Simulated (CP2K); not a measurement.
**N2O (nitrous oxide) at revPBE-D3(BJ)/TZV2P-MOLOPT-PBE-GTH (core potential)**

Aim: the vertical ionisation energy of N2O (nitrous oxide) at revPBE-D3(BJ)/TZV2P-MOLOPT-PBE-GTH (core potential), from 2 runs. 

The results are computed with CP2K 2026.2.

7 further runs of the same task are left out: 5 that didn't finish, 2 set aside as unsound or not needed.

**The experiment to reproduce.**

NIST CCCBDB quotes, for the gas: dipole moment 0.17 D.

The runs below are set against these values where they give the same quantity.

## 1. The structure to begin with

N2O has 3 atoms, charge 0, and is taken as a singlet. SMILES: `N#[N+][O-]`. The shape is that of a PBE0-D4/def2-TZVP optimisation.

Bond lengths: N1–N2 1.118 Å, N2–O3 1.174 Å. Angles: N1–N2–O3 180.0°.

## 2. A single-point energy at revPBE-D3(BJ)/TZV2P-MOLOPT-PBE-GTH (core potential)

The input, calc.inp:

```
&GLOBAL
 PROJECT calc
 RUN_TYPE ENERGY
 PRINT_LEVEL MEDIUM
&END GLOBAL
&FORCE_EVAL
 METHOD Quickstep
 &DFT
  BASIS_SET_FILE_NAME BASIS_MOLOPT_UZH
  POTENTIAL_FILE_NAME POTENTIAL_UZH
  &QS
   METHOD GPW
   EPS_DEFAULT 1.0E-10
  &END QS
  &MGRID
   CUTOFF 400
   REL_CUTOFF 50
   NGRIDS 4
  &END MGRID
  ! cluster boundary conditions
  &POISSON
   PERIODIC NONE
   POISSON_SOLVER MULTIPOLE
  &END POISSON
  ! SCF settings
  &SCF
   SCF_GUESS ATOMIC
   EPS_SCF 1.0E-06
   MAX_SCF 40
   &OT
    MINIMIZER CG
    PRECONDITIONER FULL_SINGLE_INVERSE
   &END OT
   &OUTER_SCF
    EPS_SCF 1.0E-06
    MAX_SCF 10
   &END OUTER_SCF
  &END SCF
  &XC
   &XC_FUNCTIONAL
    &PBE
     PARAMETRIZATION REVPBE
    &END PBE
   &END XC_FUNCTIONAL
   &VDW_POTENTIAL
    POTENTIAL_TYPE PAIR_POTENTIAL
    &PAIR_POTENTIAL
     TYPE DFTD3(BJ)
     PARAMETER_FILE_NAME dftd3.dat
     REFERENCE_FUNCTIONAL revPBE
     R_CUTOFF 15
    &END PAIR_POTENTIAL
   &END VDW_POTENTIAL
  &END XC
  ! extra output
  &PRINT
   &MOMENTS
    PERIODIC F
    REFERENCE COM
    MAX_MOMENT 1
   &END MOMENTS
   &MO_CUBES
    NLUMO 3
    NHOMO -1
    WRITE_CUBE F
   &END MO_CUBES
   &HIRSHFELD OFF
   &END HIRSHFELD
  &END PRINT
 &END DFT
 &SUBSYS
  ! vacuum box
  &CELL
   ABC 8 9 7.3
   PERIODIC NONE
  &END CELL
  &COORD
   N     -0.511700     1.001300    -0.167900
   N     -0.008400     0.016500    -0.002800
   O      0.520100    -1.017800     0.170700
  &END COORD
  &TOPOLOGY
   &CENTER_COORDINATES
   &END CENTER_COORDINATES
  &END TOPOLOGY
  &KIND N
   BASIS_SET TZV2P-MOLOPT-PBE-GTH-q5
   POTENTIAL GTH-PBE-q5
  &END KIND
  &KIND O
   BASIS_SET TZV2P-MOLOPT-PBE-GTH-q6
   POTENTIAL GTH-PBE-q6
  &END KIND
 &END SUBSYS
&END FORCE_EVAL
```

On the command line:

```sh
$ OMP_NUM_THREADS=1 cp2k.psmp -i calc.inp > calc.out 2>&1
```

The program printed:

```text
CP2K| version string:                                       CP2K version 2026.2
[...]
 GLOBAL| Method name                                                        CP2K
[...]
 GLOBAL| Run type                                                         ENERGY
[...]
 DFT| Spin restricted Kohn-Sham (RKS) calculation                            RKS
 DFT| Multiplicity                                                             1
[...]
 DFT| Charge                                                                   0
[...]
 FUNCTIONAL| PBE:
[...]
 QS| Method:                                                                 GPW
[...]
 QS| Density cutoff [a.u.]:                                                200.0
[...]
 QS| Relative density cutoff [a.u.]:                                        25.0
[...]
                             - Atoms:                                          3
[...]
                             - Spherical basis functions:                     87
[...]
 Number of electrons:                                                         16
[...]
     1 OT CG       0.80E-01    0.6     0.20949078       -34.0664616360 -3.41E+01
[...]
    28 OT CG       0.13E+00    0.6     0.00000060       -35.9004373204 -5.27E-11
  *** SCF run converged in    28 steps ***
[...]
  Overlap energy of the core charge distribution:               0.00000170553122
  Self energy of the core charge distribution:                -91.23669041666518
  Core Hamiltonian energy:                                     26.37837556868559
  Hartree energy:                                              37.46769728856231
  Exchange-correlation energy:                                 -8.50693149622235
  Dispersion energy:                                           -0.00288997031648
  Total energy:                                               -35.90043732042488
[...]
                     Mulliken Population Analysis
 #  Atom  Element  Kind  Atomic population                           Net charge
       1     N        1          5.320777                             -0.320777
       2     N        1          4.003891                              0.996109
       3     O        2          6.675332                             -0.675332
 # Total charge                             16.000000                  0.000000
[...]
  Dipole moment [Debye]
    X=  0.8189062E-01 Y= -0.1592626E+00 Z=  0.2708606E-01  Total=      0.1811196
[...]
 HOMO - LUMO gap [eV] :    7.025623
 ENERGY| Total FORCE_EVAL ( QS ) energy [hartree]            -35.900437320424878
[...]
```

It took 30 s on 1 thread of Arm Neoverse V1, shared host; peak memory 0.52 GiB.

## 3. The doublet cation

The input, job.inp:

```
&GLOBAL
  PROJECT_NAME job
  RUN_TYPE ENERGY
  PRINT_LEVEL MEDIUM
&END GLOBAL
&FORCE_EVAL
  METHOD QUICKSTEP
  &DFT
    BASIS_SET_FILE_NAME BASIS_MOLOPT_UZH
    POTENTIAL_FILE_NAME POTENTIAL_UZH
    CHARGE 1
    MULTIPLICITY 2
    SPIN_POLARIZED T
    ! Quickstep
    &QS
      METHOD GPW
      EPS_DEFAULT 1.0E-10
    &END QS
    ! real-space grids
    &MGRID
      CUTOFF 400
      REL_CUTOFF 50
      NGRIDS 4
    &END MGRID
    ! isolated system
    &POISSON
      PERIODIC NONE
      POISSON_SOLVER MULTIPOLE
    &END POISSON
    &SCF
      SCF_GUESS ATOMIC
      EPS_SCF 1.0E-06
      MAX_SCF 40
      &OT
        MINIMIZER DIIS
        PRECONDITIONER FULL_ALL
      &END OT
      &OUTER_SCF
        EPS_SCF 1.0E-06
        MAX_SCF 10
      &END OUTER_SCF
    &END SCF
    &XC
      &XC_FUNCTIONAL
        &PBE
          PARAMETRIZATION REVPBE
        &END PBE
      &END XC_FUNCTIONAL
      &VDW_POTENTIAL
        POTENTIAL_TYPE PAIR_POTENTIAL
        &PAIR_POTENTIAL
          TYPE DFTD3(BJ)
          PARAMETER_FILE_NAME dftd3.dat
          REFERENCE_FUNCTIONAL revPBE
          R_CUTOFF 15
        &END PAIR_POTENTIAL
      &END VDW_POTENTIAL
    &END XC
    &PRINT
      &MOMENTS
        PERIODIC F
        REFERENCE COM
        MAX_MOMENT 1
      &END MOMENTS
      &MO_CUBES
        NLUMO 1
        NHOMO -1
        WRITE_CUBE F
      &END MO_CUBES
      &HIRSHFELD OFF
      &END HIRSHFELD
    &END PRINT
  &END DFT
  &SUBSYS
    ! vacuum box
    &CELL
      ABC 8 9 7.3
      PERIODIC NONE
    &END CELL
    &COORD
      UNIT bohr
      N     -0.9669729     1.8921828    -0.3172850
      N     -0.0158737     0.0311805    -0.0052912
      O      0.9828466    -1.9233632     0.3225762
    &END COORD
    &TOPOLOGY
      &CENTER_COORDINATES
      &END CENTER_COORDINATES
    &END TOPOLOGY
    &KIND N
      BASIS_SET TZV2P-MOLOPT-PBE-GTH-q5
      POTENTIAL GTH-PBE-q5
    &END KIND
    &KIND O
      BASIS_SET TZV2P-MOLOPT-PBE-GTH-q6
      POTENTIAL GTH-PBE-q6
    &END KIND
  &END SUBSYS
&END FORCE_EVAL
```

On the command line:

```sh
$ OMP_NUM_THREADS=1 cp2k.psmp -i job.inp > job.out 2>&1
```

The program printed (excerpt; [...] marks lines left out):

```text
CP2K| version string:                                       CP2K version 2026.2
[...]
 GLOBAL| Method name                                                        CP2K
[...]
 GLOBAL| Run type                                                         ENERGY
[...]
 DFT| Spin unrestricted (spin-polarized) Kohn-Sham calculation               UKS
 DFT| Multiplicity                                                             2
[...]
 DFT| Charge                                                                   1
[...]
 FUNCTIONAL| PBE:
[...]
 QS| Method:                                                                 GPW
[...]
 QS| Density cutoff [a.u.]:                                                200.0
[...]
 QS| Relative density cutoff [a.u.]:                                        25.0
[...]
                             - Atoms:                                          3
[...]
                             - Spherical basis functions:                     87
[...]
 Number of electrons:                                                          8
[...]
     1 OT DIIS     0.15E+00    1.0     0.13321102       -33.0487872594 -3.30E+01
[...]
    28 OT DIIS     0.15E+00    1.0     0.00000086       -35.4315294999 -5.58E-10
  *** SCF run converged in    28 steps ***
[...]
  Overlap energy of the core charge distribution:               0.00000170553071
  Self energy of the core charge distribution:                -91.23669041666518
  Core Hamiltonian energy:                                     25.79882758913524
  Hartree energy:                                              38.12904613513314
  Exchange-correlation energy:                                 -8.11982454268931
  Dispersion energy:                                           -0.00288997031736
  Total energy:                                               -35.43152949987277
[...]
                     Mulliken Population Analysis
 #  Atom  Element  Kind  Atomic population (alpha,beta) Net charge  Spin moment
       1     N        1         2.679413     2.259093     0.061494     0.420321
       2     N        1         1.880504     1.938230     1.181266    -0.057726
       3     O        2         3.440083     2.802677    -0.242760     0.637405
[...]
  Dipole moment [Debye]
    X=  0.2385830E-02 Y= -0.2022712E-02 Z=  0.1817071E-02  Total=      0.0036174
[...]
 HOMO - LUMO gap [eV] :    0.839171
 ENERGY| Total FORCE_EVAL ( QS ) energy [hartree]            -35.431529499872767
[...]
```

Wall time 33 s (1 thread of Arm Neoverse V1, shared host); peak memory 0.64 GiB.

## 4. What came out

Level: revPBE-D3(BJ)/TZV2P-MOLOPT-PBE-GTH (core potential).

| quantity | value |
| --- | --- |
| singlet N2O: total energy | -35.90044 Eh |
| singlet N2O: dipole moment | 0.18 D |
| singlet N2O: HOMO energy | -8.32 eV |
| singlet N2O: LUMO energy | -1.29 eV |
| singlet N2O: HOMO–LUMO gap | 7.03 eV |
| singlet N2O: dispersion energy | -7.59 kJ/mol |
| doublet cation: total energy | -35.43153 Eh |
| doublet cation: HOMO energy (highest over α and β) | -17.98 eV |
| doublet cation: LUMO energy (lowest over α and β) | -17.14 eV |
| doublet cation: dispersion energy | -7.59 kJ/mol |
| doublet cation: ⟨S²⟩ | 0.763 |
| vertical ionisation energy (to the doublet cation) | 12.760 eV |

What this shows: Removing an electron at fixed nuclei costs 12.76 eV (294 kcal/mol). −ε(HOMO) before ionisation, 8.32 eV, is 4.44 eV below this ionisation energy. At revPBE-D3(BJ)/TZV2P-MOLOPT-PBE-GTH: Experiment gives 0.17 D for the dipole moment (NIST CCCBDB), so the computed value is 0.01 D (7 %) too high.
